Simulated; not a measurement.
With DFT-r²SCAN with PAW potentials, Ge in the diamond structure (Fd-3m) relaxes to a = 5.672 Å. Ge has 4 nearest neighbours from 2.46 Å (tetrahedral).

It is gapped at this level: 0.37 eV (direct). The valence maximum lies at Γ and the conduction minimum at Γ. HSE06 on the same cell gives 0.78 eV. Gap from r²SCAN with spin–orbit coupling: 0.28 eV. The electron mass is 0.017 mₑ (isotropic).

An equation-of-state fit gives a bulk modulus of 710 kbar. The relaxed-ion elastic constants in GPa are C11 = 128, C12 = 44.2, C44 = 67.7. The elastic constants imply a Debye temperature near 376 K. The phonon dispersion is stable (no imaginary branch). The highest mode at Γ lies at 298 cm^-1.

Measured, for comparison: gap (eV) 0.79 [static lattice; as given in Anna Miglio, Véronique Brousseau-Couture, Emile Godbout et al., npj Computational Materials (2020), arXiv:2011.12765] against 0.37 (0.28 with spin–orbit coupling); HSE06 0.78; a (Å) 5.644 [static lattice; 0 K; as given in Daniel Mejia-Rodriguez, S. B. Trickey, Physical review. B. (2018), arXiv:1807.09216] against 5.672; B₀ (GPa) 77.3 [static lattice; 0 K; as given in arXiv:2110.11888] against 71.0. The calculation is for a static lattice.

Symmetry was held in the r²SCAN relaxation. Spin–orbit coupling is left out wherever it is not named.

Potentials: the earlier of the program's two PAW sets. The files were generated under PBE; for other functionals the program regenerates the frozen cores, and for LDA and PBEsol the local potential too.
